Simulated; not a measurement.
# H₂F (doublet): PBE, r2SCAN, PBE0, B3LYP over a scan of the distance H1–H2 along a hydrogen transfer, cc-pVDZ

Aim: run H₂F (doublet) with these functionals over a scan of the distance H1–H2 along a hydrogen transfer, and hold them against the top wave-function level at the same points.

Program: an electronic-structure code, Gaussian basis. Level of theory: cc-pVDZ, all electrons in the functionals. These are calculated values, not measurements.

The runs, in order: PBE, r2SCAN, PBE0, B3LYP, at 0.693 Å; 0.745 Å; 0.782 Å; 0.818 Å; 0.855 Å; 0.891 Å; 0.928 Å; 0.964 Å; 1.001 Å.

### Step 1. The system

The geometry derives from fragments relaxed apart (PBE0/def2-TZVP) and kept rigid, so it is no stationary point. A hydrogen atom is moved between rigid fragments.

3 atoms, charge 0, spin multiplicity 2.

Atoms are counted from 1 here; the program's logs count them from 0.

Bond lengths: H1–H2 0.745 Å, H2–F3 1.156 Å. Angles: H1–H2–F3 180.0°.

Geometry (Å):

| atom | x (Å) | y (Å) | z (Å) |
| --- | --- | --- | --- |
| H1 | 0.00000 | 0.00000 | -0.88200 |
| H2 | 0.00000 | 0.00000 | -0.13700 |
| F3 | 0.00000 | 0.00000 | 1.01900 |

No dispersion term is added. B3LYP takes the VWN-RPA correlation.

The geometry shown and the zero of energy belong to the point 0.745 Å. The yardstick, UCCSDTQ, and other wave-function levels (R restricted, U unrestricted, valence and pair active spaces) come from earlier runs.

### Step 2. PBE, 0.693 Å

in.yaml reads:

```yaml
crystal:
  periodic: [false, false, false]
  atoms:
    - {symbol: H, position_ang: [0.000000, 0.000000, -0.864667]}
    - {symbol: H, position_ang: [0.000000, 0.000000, -0.171667]}
    - {symbol: F, position_ang: [0.000000, 0.000000, 1.036333]}
basis:
  gaussian: {orbitals: cc-pVDZ}
magnetization: {spin_polarized: true, initial_magnetization: 1}
hamiltonian: {xc: {name: PBE}}
output: {orbitals: {seedname: orbitals}}
```

On the command line:

```
dft run in.yaml --threads 1 --pin off --events-out ev --progress --plain --max-ram 5632MiB --backend cpu
```

Log:

```text
Functional definition: PBE
  name "PBE"
  cite "Perdew, Burke & Ernzerhof, Phys. Rev. Lett. 77, 3865 (1996) doi:10.1103/PhysRevLett.77.3865"
  parent pbe
  parameter kappa = 0.804
  parameter beta = 0.06672455060314922
  exchange = pbe_x(kappa = kappa, mu = beta*pi^2/3)
  correlation = pbe_c(beta = beta)
252 factors; their error is unknown
mean field evaluation 1: about -2742.3252 eV, gradient 1.0e1 eV
mean field evaluation 2: about -2742.1942 eV, gradient 1.3e1 eV
mean field evaluation 4: about -2742.7125 eV, gradient 4.8e-1 eV
mean field evaluation 8: about -2742.7044 eV, gradient 1.6e-3 eV
mean field -2742.70437050 eV, -100.7925265440 hartree, gradient 4.5e-5 eV, S^2 0.752794; 0 other end points of the search recorded, 0 dependent functions left out
reference -2742.70438330 eV, -100.7925270145 hartree; 6, 5 occupied and 18, 19 virtual orbitals, 252 factors
Total energy: -2742.70438330 eV, -100.7925270145 hartree
```

Wall time 0.25 s (1 thread of AMD EPYC 7R13, shared host).

From the report: ⟨S²⟩ of the determinant 0.753 (pure doublet: 0.75).

### Step 3. PBE, 0.745 Å

in.yaml reads:

```yaml
crystal:
  periodic: [false, false, false]
  atoms:
    - {symbol: H, position_ang: [0.000000, 0.000000, -0.882000]}
    - {symbol: H, position_ang: [0.000000, 0.000000, -0.137000]}
    - {symbol: F, position_ang: [0.000000, 0.000000, 1.019000]}
basis:
  gaussian: {orbitals: cc-pVDZ}
magnetization: {spin_polarized: true, initial_magnetization: 1}
hamiltonian: {xc: {name: PBE}}
output: {orbitals: {seedname: orbitals}}
```

Same command.

Log (excerpt; [...] marks lines left out):

```text
Functional definition: PBE
  name "PBE"
  cite "Perdew, Burke & Ernzerhof, Phys. Rev. Lett. 77, 3865 (1996) doi:10.1103/PhysRevLett.77.3865"
  parent pbe
[...]
252 factors; their error is unknown
[...]
mean field -2742.96879699 eV, -100.8022440385 hartree, gradient 3.7e-5 eV, S^2 0.753031; 0 other end points of the search recorded, 0 dependent functions left out
reference -2742.96881014 eV, -100.8022445217 hartree; 6, 5 occupied and 18, 19 virtual orbitals, 252 factors
Total energy: -2742.96881014 eV, -100.8022445217 hartree
```

Run time: 0.24 s. Hardware: 1 thread of AMD EPYC 7R13, shared host.

From the report: ⟨S²⟩ of the determinant 0.753 (pure doublet: 0.75).

### Step 4. PBE, 0.782 Å

in.yaml reads:

```yaml
crystal:
  periodic: [false, false, false]
  atoms:
    - {symbol: H, position_ang: [0.000000, 0.000000, -0.894333]}
    - {symbol: H, position_ang: [0.000000, 0.000000, -0.112333]}
    - {symbol: F, position_ang: [0.000000, 0.000000, 1.006667]}
basis:
  gaussian: {orbitals: cc-pVDZ}
magnetization: {spin_polarized: true, initial_magnetization: 1}
hamiltonian: {xc: {name: PBE}}
output: {orbitals: {seedname: orbitals}}
```

Same command.

Log (excerpt; [...] marks lines left out):

```text
Functional definition: PBE
  name "PBE"
  cite "Perdew, Burke & Ernzerhof, Phys. Rev. Lett. 77, 3865 (1996) doi:10.1103/PhysRevLett.77.3865"
  parent pbe
[...]
252 factors; their error is unknown
[...]
mean field -2743.11011009 eV, -100.8074371989 hartree, gradient 2.3e-5 eV, S^2 0.753060; 0 other end points of the search recorded, 0 dependent functions left out
reference -2743.11012359 eV, -100.8074376953 hartree; 6, 5 occupied and 18, 19 virtual orbitals, 252 factors
Total energy: -2743.11012359 eV, -100.8074376953 hartree
```

It took 0.24 s on 1 thread of AMD EPYC 7R13, shared host.

From the report: ⟨S²⟩ of the determinant 0.753 (pure doublet: 0.75).

From 0.745 Å: -13.6 kJ/mol.

### Step 5. PBE, 0.818 Å

in.yaml reads:

```yaml
crystal:
  periodic: [false, false, false]
  atoms:
    - {symbol: H, position_ang: [0.000000, 0.000000, -0.906333]}
    - {symbol: H, position_ang: [0.000000, 0.000000, -0.088333]}
    - {symbol: F, position_ang: [0.000000, 0.000000, 0.994667]}
basis:
  gaussian: {orbitals: cc-pVDZ}
magnetization: {spin_polarized: true, initial_magnetization: 1}
hamiltonian: {xc: {name: PBE}}
output: {orbitals: {seedname: orbitals}}
```

Same command.

Log (excerpt; [...] marks lines left out):

```text
Functional definition: PBE
  name "PBE"
  cite "Perdew, Burke & Ernzerhof, Phys. Rev. Lett. 77, 3865 (1996) doi:10.1103/PhysRevLett.77.3865"
  parent pbe
[...]
252 factors; their error is unknown
[...]
mean field -2743.22003060 eV, -100.8114767031 hartree, gradient 8.3e-5 eV, S^2 0.752956; 0 other end points of the search recorded, 0 dependent functions left out
reference -2743.22004453 eV, -100.8114772150 hartree; 6, 5 occupied and 18, 19 virtual orbitals, 252 factors
Total energy: -2743.22004453 eV, -100.8114772150 hartree
```

Wall time 0.24 s (1 thread of AMD EPYC 7R13, shared host).

From the report: ⟨S²⟩ of the determinant 0.753 (pure doublet: 0.75).

From 0.745 Å: -24.2 kJ/mol.

### Step 6. PBE, 0.855 Å

in.yaml reads:

```yaml
crystal:
  periodic: [false, false, false]
  atoms:
    - {symbol: H, position_ang: [0.000000, 0.000000, -0.918667]}
    - {symbol: H, position_ang: [0.000000, 0.000000, -0.063667]}
    - {symbol: F, position_ang: [0.000000, 0.000000, 0.982333]}
basis:
  gaussian: {orbitals: cc-pVDZ}
magnetization: {spin_polarized: true, initial_magnetization: 1}
hamiltonian: {xc: {name: PBE}}
output: {orbitals: {seedname: orbitals}}
```

The command is unchanged.

Log (excerpt; [...] marks lines left out):

```text
Functional definition: PBE
  name "PBE"
  cite "Perdew, Burke & Ernzerhof, Phys. Rev. Lett. 77, 3865 (1996) doi:10.1103/PhysRevLett.77.3865"
  parent pbe
[...]
252 factors; their error is unknown
[...]
mean field -2743.30843095 eV, -100.8147253562 hartree, gradient 1.8e-5 eV, S^2 0.752724; 0 other end points of the search recorded, 0 dependent functions left out
reference -2743.30844537 eV, -100.8147258861 hartree; 6, 5 occupied and 18, 19 virtual orbitals, 252 factors
Total energy: -2743.30844537 eV, -100.8147258861 hartree
```

Wall time 0.24 s (1 thread of AMD EPYC 7R13, shared host).

From the report: ⟨S²⟩ of the determinant 0.753 (pure doublet: 0.75).

From 0.745 Å: -32.8 kJ/mol.

### Step 7. PBE, 0.891 Å

in.yaml reads:

```yaml
crystal:
  periodic: [false, false, false]
  atoms:
    - {symbol: H, position_ang: [0.000000, 0.000000, -0.930667]}
    - {symbol: H, position_ang: [0.000000, 0.000000, -0.039667]}
    - {symbol: F, position_ang: [0.000000, 0.000000, 0.970333]}
basis:
  gaussian: {orbitals: cc-pVDZ}
magnetization: {spin_polarized: true, initial_magnetization: 1}
hamiltonian: {xc: {name: PBE}}
output: {orbitals: {seedname: orbitals}}
```

The command is unchanged.

Log (excerpt; [...] marks lines left out):

```text
Functional definition: PBE
  name "PBE"
  cite "Perdew, Burke & Ernzerhof, Phys. Rev. Lett. 77, 3865 (1996) doi:10.1103/PhysRevLett.77.3865"
  parent pbe
[...]
252 factors; their error is unknown
[...]
mean field -2743.36963465 eV, -100.8169745506 hartree, gradient 1.7e-5 eV, S^2 0.752409; 0 other end points of the search recorded, 0 dependent functions left out
reference -2743.36964958 eV, -100.8169750992 hartree; 6, 5 occupied and 18, 19 virtual orbitals, 252 factors
Total energy: -2743.36964958 eV, -100.8169750992 hartree
```

Wall time 0.28 s (1 thread of AMD EPYC 7R13, shared host).

From the report: ⟨S²⟩ of the determinant 0.752 (pure doublet: 0.75).

From 0.745 Å: -38.7 kJ/mol.

### Step 8. PBE, 0.928 Å

in.yaml reads:

```yaml
crystal:
  periodic: [false, false, false]
  atoms:
    - {symbol: H, position_ang: [0.000000, 0.000000, -0.943000]}
    - {symbol: H, position_ang: [0.000000, 0.000000, -0.015000]}
    - {symbol: F, position_ang: [0.000000, 0.000000, 0.958000]}
basis:
  gaussian: {orbitals: cc-pVDZ}
magnetization: {spin_polarized: true, initial_magnetization: 1}
hamiltonian: {xc: {name: PBE}}
output: {orbitals: {seedname: orbitals}}
```

Launched as before.

Log (excerpt; [...] marks lines left out):

```text
Functional definition: PBE
  name "PBE"
  cite "Perdew, Burke & Ernzerhof, Phys. Rev. Lett. 77, 3865 (1996) doi:10.1103/PhysRevLett.77.3865"
  parent pbe
[...]
252 factors; their error is unknown
[...]
mean field -2743.40124385 eV, -100.8181361673 hartree, gradient 2.8e-5 eV, S^2 0.752042; 0 other end points of the search recorded, 0 dependent functions left out
reference -2743.40125933 eV, -100.8181367360 hartree; 6, 5 occupied and 18, 19 virtual orbitals, 252 factors
Total energy: -2743.40125933 eV, -100.8181367360 hartree
```

It took 0.27 s on 1 thread of AMD EPYC 7R13, shared host.

From the report: ⟨S²⟩ of the determinant 0.752 (pure doublet: 0.75).

From 0.745 Å: -41.7 kJ/mol.

### Step 9. PBE, 0.964 Å

in.yaml reads:

```yaml
crystal:
  periodic: [false, false, false]
  atoms:
    - {symbol: H, position_ang: [0.000000, 0.000000, -0.955000]}
    - {symbol: H, position_ang: [0.000000, 0.000000, 0.009000]}
    - {symbol: F, position_ang: [0.000000, 0.000000, 0.946000]}
basis:
  gaussian: {orbitals: cc-pVDZ}
magnetization: {spin_polarized: true, initial_magnetization: 1}
hamiltonian: {xc: {name: PBE}}
output: {orbitals: {seedname: orbitals}}
```

The command is unchanged.

Log (excerpt; [...] marks lines left out):

```text
Functional definition: PBE
  name "PBE"
  cite "Perdew, Burke & Ernzerhof, Phys. Rev. Lett. 77, 3865 (1996) doi:10.1103/PhysRevLett.77.3865"
  parent pbe
[...]
252 factors; their error is unknown
[...]
mean field -2743.39103762 eV, -100.8177610951 hartree, gradient 4.1e-5 eV, S^2 0.751688; 0 other end points of the search recorded, 0 dependent functions left out
reference -2743.39105364 eV, -100.8177616841 hartree; 6, 5 occupied and 18, 19 virtual orbitals, 252 factors
Total energy: -2743.39105364 eV, -100.8177616841 hartree
```

It took 0.4 s on 1 thread of AMD EPYC 7R13, shared host.

From the report: ⟨S²⟩ of the determinant 0.752 (pure doublet: 0.75).

From 0.745 Å: -40.7 kJ/mol.

### Step 10. PBE, 1.001 Å

in.yaml reads:

```yaml
crystal:
  periodic: [false, false, false]
  atoms:
    - {symbol: H, position_ang: [0.000000, 0.000000, -0.967333]}
    - {symbol: H, position_ang: [0.000000, 0.000000, 0.033667]}
    - {symbol: F, position_ang: [0.000000, 0.000000, 0.933667]}
basis:
  gaussian: {orbitals: cc-pVDZ}
magnetization: {spin_polarized: true, initial_magnetization: 1}
hamiltonian: {xc: {name: PBE}}
output: {orbitals: {seedname: orbitals}}
```

Launched as before.

Log (excerpt; [...] marks lines left out):

```text
Functional definition: PBE
  name "PBE"
  cite "Perdew, Burke & Ernzerhof, Phys. Rev. Lett. 77, 3865 (1996) doi:10.1103/PhysRevLett.77.3865"
  parent pbe
[...]
252 factors; their error is unknown
[...]
mean field -2743.32204748 eV, -100.8152257546 hartree, gradient 4.3e-5 eV, S^2 0.751360; 0 other end points of the search recorded, 0 dependent functions left out
reference -2743.32206409 eV, -100.8152263647 hartree; 6, 5 occupied and 18, 19 virtual orbitals, 252 factors
Total energy: -2743.32206409 eV, -100.8152263647 hartree
```

Wall time 0.25 s (1 thread of AMD EPYC 7R13, shared host).

From the report: ⟨S²⟩ of the determinant 0.751 (pure doublet: 0.75).

From 0.745 Å: -34.1 kJ/mol.

### Step 11. r2SCAN, 0.693 Å

in.yaml reads:

```yaml
crystal:
  periodic: [false, false, false]
  atoms:
    - {symbol: H, position_ang: [0.000000, 0.000000, -0.864667]}
    - {symbol: H, position_ang: [0.000000, 0.000000, -0.171667]}
    - {symbol: F, position_ang: [0.000000, 0.000000, 1.036333]}
basis:
  gaussian: {orbitals: cc-pVDZ}
magnetization: {spin_polarized: true, initial_magnetization: 1}
hamiltonian: {xc: {name: r2SCAN}}
output: {forces: true}
```

Same command.

Log:

```text
Functional definition: r2SCAN
  name "r2SCAN"
  cite "Furness, Kaplan, Ning, Perdew & Sun, J. Phys. Chem. Lett. 11, 8208 (2020) doi:10.1021/acs.jpclett.0c02405"
  cite "Furness, Kaplan, Ning, Perdew & Sun, J. Phys. Chem. Lett. 11, 9248 (2020) doi:10.1021/acs.jpclett.0c03077"
  parent r2scan
  parameter k0 = 0.174
  parameter k1 = 0.065
  parameter a1 = 4.9479
  exchange = r2scan_x(k0 = k0, k1 = k1, a1 = a1)
  correlation = r2scan_c
252 factors; their error is unknown
mean field evaluation 1: about -2743.9816 eV, gradient 1.1e1 eV
mean field evaluation 2: about -2743.7479 eV, gradient 1.4e1 eV
mean field evaluation 4: about -2744.3440 eV, gradient 5.4e-1 eV
mean field evaluation 8: about -2744.3378 eV, gradient 1.4e-3 eV
mean field -2744.33782432 eV, -100.8525548648 hartree, gradient 7.5e-5 eV, S^2 0.755969; 0 other end points of the search recorded, 0 dependent functions left out
the calculation of the forces begins
reference -2744.33782908 eV, -100.8525550396 hartree; 6, 5 occupied and 18, 19 virtual orbitals, 252 factors
Total energy: -2744.33782908 eV, -100.8525550396 hartree
Atom 0 at     0.000000     0.000000    -0.864667 Å, force    -0.000000    -0.000000    -6.130052 eV/Å
Atom 1 at     0.000000     0.000000    -0.171667 Å, force     0.000000     0.000000     5.607153 eV/Å
Atom 2 at     0.000000     0.000000     1.036333 Å, force    -0.000000     0.000000     0.522899 eV/Å
Dipole moment:     0.000000     0.000000    -0.293044 e Å
```

Run time: 0.55 s. Hardware: 1 thread of AMD EPYC 7R13, shared host.

From the report: ⟨S²⟩ of the determinant 0.756 (pure doublet: 0.75).

### Step 12. r2SCAN, 0.745 Å

in.yaml reads:

```yaml
crystal:
  periodic: [false, false, false]
  atoms:
    - {symbol: H, position_ang: [0.000000, 0.000000, -0.882000]}
    - {symbol: H, position_ang: [0.000000, 0.000000, -0.137000]}
    - {symbol: F, position_ang: [0.000000, 0.000000, 1.019000]}
basis:
  gaussian: {orbitals: cc-pVDZ}
magnetization: {spin_polarized: true, initial_magnetization: 1}
hamiltonian: {xc: {name: r2SCAN}}
output: {forces: true}
```

Launched as before.

Log:

```text
Functional definition: r2SCAN
  name "r2SCAN"
  cite "Furness, Kaplan, Ning, Perdew & Sun, J. Phys. Chem. Lett. 11, 8208 (2020) doi:10.1021/acs.jpclett.0c02405"
  cite "Furness, Kaplan, Ning, Perdew & Sun, J. Phys. Chem. Lett. 11, 9248 (2020) doi:10.1021/acs.jpclett.0c03077"
  parent r2scan
  parameter k0 = 0.174
  parameter k1 = 0.065
  parameter a1 = 4.9479
  exchange = r2scan_x(k0 = k0, k1 = k1, a1 = a1)
  correlation = r2scan_c
252 factors; their error is unknown
mean field evaluation 1: about -2744.1000 eV, gradient 1.2e1 eV
mean field evaluation 2: about -2743.4922 eV, gradient 1.8e1 eV
mean field evaluation 4: about -2744.5931 eV, gradient 5.0e-1 eV
mean field evaluation 8: about -2744.5862 eV, gradient 9.9e-4 eV
mean field -2744.58618908 eV, -100.8616821013 hartree, gradient 6.1e-5 eV, S^2 0.756356; 0 other end points of the search recorded, 0 dependent functions left out
the calculation of the forces begins
reference -2744.58619388 eV, -100.8616822778 hartree; 6, 5 occupied and 18, 19 virtual orbitals, 252 factors
Total energy: -2744.58619388 eV, -100.8616822778 hartree
Atom 0 at     0.000000     0.000000    -0.882000 Å, force     0.000000     0.000000    -4.407534 eV/Å
Atom 1 at     0.000000     0.000000    -0.137000 Å, force    -0.000000    -0.000000     4.080639 eV/Å
Atom 2 at     0.000000     0.000000     1.019000 Å, force     0.000000     0.000000     0.326895 eV/Å
Dipole moment:    -0.000000     0.000000    -0.319035 e Å
```

Wall time 0.67 s (1 thread of AMD EPYC 7R13, shared host).

From the report: ⟨S²⟩ of the determinant 0.756 (pure doublet: 0.75).

### Step 13. r2SCAN, 0.782 Å

in.yaml reads:

```yaml
crystal:
  periodic: [false, false, false]
  atoms:
    - {symbol: H, position_ang: [0.000000, 0.000000, -0.894333]}
    - {symbol: H, position_ang: [0.000000, 0.000000, -0.112333]}
    - {symbol: F, position_ang: [0.000000, 0.000000, 1.006667]}
basis:
  gaussian: {orbitals: cc-pVDZ}
magnetization: {spin_polarized: true, initial_magnetization: 1}
hamiltonian: {xc: {name: r2SCAN}}
output: {forces: true}
```

Launched as before.

Log:

```text
Functional definition: r2SCAN
  name "r2SCAN"
  cite "Furness, Kaplan, Ning, Perdew & Sun, J. Phys. Chem. Lett. 11, 8208 (2020) doi:10.1021/acs.jpclett.0c02405"
  cite "Furness, Kaplan, Ning, Perdew & Sun, J. Phys. Chem. Lett. 11, 9248 (2020) doi:10.1021/acs.jpclett.0c03077"
  parent r2scan
  parameter k0 = 0.174
  parameter k1 = 0.065
  parameter a1 = 4.9479
  exchange = r2scan_x(k0 = k0, k1 = k1, a1 = a1)
  correlation = r2scan_c
252 factors; their error is unknown
mean field evaluation 1: about -2744.1269 eV, gradient 1.4e1 eV
mean field evaluation 2: about -2743.2187 eV, gradient 2.1e1 eV
mean field evaluation 4: about -2744.7311 eV, gradient 4.6e-1 eV
mean field evaluation 8: about -2744.7237 eV, gradient 1.0e-3 eV
mean field -2744.72367600 eV, -100.8667346526 hartree, gradient 5.8e-5 eV, S^2 0.756262; 0 other end points of the search recorded, 0 dependent functions left out
the calculation of the forces begins
reference -2744.72368088 eV, -100.8667348317 hartree; 6, 5 occupied and 18, 19 virtual orbitals, 252 factors
Total energy: -2744.72368088 eV, -100.8667348317 hartree
Atom 0 at     0.000000     0.000000    -0.894333 Å, force     0.000000     0.000000    -3.629019 eV/Å
Atom 1 at     0.000000     0.000000    -0.112333 Å, force    -0.000000    -0.000000     3.390140 eV/Å
Atom 2 at     0.000000     0.000000     1.006667 Å, force     0.000000     0.000000     0.238879 eV/Å
Dipole moment:    -0.000000    -0.000000    -0.334058 e Å
```

It took 0.52 s on 1 thread of AMD EPYC 7R13, shared host.

From the report: ⟨S²⟩ of the determinant 0.756 (pure doublet: 0.75).

From 0.745 Å: -13.3 kJ/mol.

### Step 14. r2SCAN, 0.818 Å

in.yaml reads:

```yaml
crystal:
  periodic: [false, false, false]
  atoms:
    - {symbol: H, position_ang: [0.000000, 0.000000, -0.906333]}
    - {symbol: H, position_ang: [0.000000, 0.000000, -0.088333]}
    - {symbol: F, position_ang: [0.000000, 0.000000, 0.994667]}
basis:
  gaussian: {orbitals: cc-pVDZ}
magnetization: {spin_polarized: true, initial_magnetization: 1}
hamiltonian: {xc: {name: r2SCAN}}
```

Launched as before.

Log (excerpt; [...] marks lines left out):

```text
Functional definition: r2SCAN
  name "r2SCAN"
  cite "Furness, Kaplan, Ning, Perdew & Sun, J. Phys. Chem. Lett. 11, 8208 (2020) doi:10.1021/acs.jpclett.0c02405"
  cite "Furness, Kaplan, Ning, Perdew & Sun, J. Phys. Chem. Lett. 11, 9248 (2020) doi:10.1021/acs.jpclett.0c03077"
  parent r2scan
[...]
252 factors; their error is unknown
[...]
mean field -2744.83612397 eV, -100.8708670391 hartree, gradient 5.9e-5 eV, S^2 0.755852; 0 other end points of the search recorded, 0 dependent functions left out
reference -2744.83612894 eV, -100.8708672218 hartree; 6, 5 occupied and 18, 19 virtual orbitals, 252 factors
Total energy: -2744.83612894 eV, -100.8708672218 hartree
```

Run time: 0.48 s. Hardware: 1 thread of AMD EPYC 7R13, shared host.

From the report: ⟨S²⟩ of the determinant 0.756 (pure doublet: 0.75).

From 0.745 Å: -24.1 kJ/mol.

### Step 15. r2SCAN, 0.855 Å

in.yaml reads:

```yaml
crystal:
  periodic: [false, false, false]
  atoms:
    - {symbol: H, position_ang: [0.000000, 0.000000, -0.918667]}
    - {symbol: H, position_ang: [0.000000, 0.000000, -0.063667]}
    - {symbol: F, position_ang: [0.000000, 0.000000, 0.982333]}
basis:
  gaussian: {orbitals: cc-pVDZ}
magnetization: {spin_polarized: true, initial_magnetization: 1}
hamiltonian: {xc: {name: r2SCAN}}
output: {forces: true}
```

The command is unchanged.

Log:

```text
Functional definition: r2SCAN
  name "r2SCAN"
  cite "Furness, Kaplan, Ning, Perdew & Sun, J. Phys. Chem. Lett. 11, 8208 (2020) doi:10.1021/acs.jpclett.0c02405"
  cite "Furness, Kaplan, Ning, Perdew & Sun, J. Phys. Chem. Lett. 11, 9248 (2020) doi:10.1021/acs.jpclett.0c03077"
  parent r2scan
  parameter k0 = 0.174
  parameter k1 = 0.065
  parameter a1 = 4.9479
  exchange = r2scan_x(k0 = k0, k1 = k1, a1 = a1)
  correlation = r2scan_c
252 factors; their error is unknown
mean field evaluation 1: about -2744.1113 eV, gradient 1.6e1 eV
mean field evaluation 2: about -2742.6963 eV, gradient 2.6e1 eV
mean field evaluation 4: about -2744.9403 eV, gradient 3.8e-1 eV
mean field evaluation 8: about -2744.9327 eV, gradient 1.7e-3 eV
mean field -2744.93267159 eV, -100.8744150986 hartree, gradient 7.4e-5 eV, S^2 0.755171; 0 other end points of the search recorded, 0 dependent functions left out
the calculation of the forces begins
reference -2744.93267668 eV, -100.8744152856 hartree; 6, 5 occupied and 18, 19 virtual orbitals, 252 factors
Total energy: -2744.93267668 eV, -100.8744152856 hartree
Atom 0 at     0.000000     0.000000    -0.918667 Å, force    -0.000000     0.000000    -2.790647 eV/Å
Atom 1 at     0.000000     0.000000    -0.063667 Å, force     0.000000    -0.000000     2.337183 eV/Å
Atom 2 at     0.000000     0.000000     0.982333 Å, force    -0.000000     0.000000     0.453463 eV/Å
Dipole moment:     0.000000     0.000000    -0.352128 e Å
```

Wall time 0.52 s (1 thread of AMD EPYC 7R13, shared host).

From the report: ⟨S²⟩ of the determinant 0.755 (pure doublet: 0.75).

From 0.745 Å: -33.4 kJ/mol.

[end of part 1 of 3]
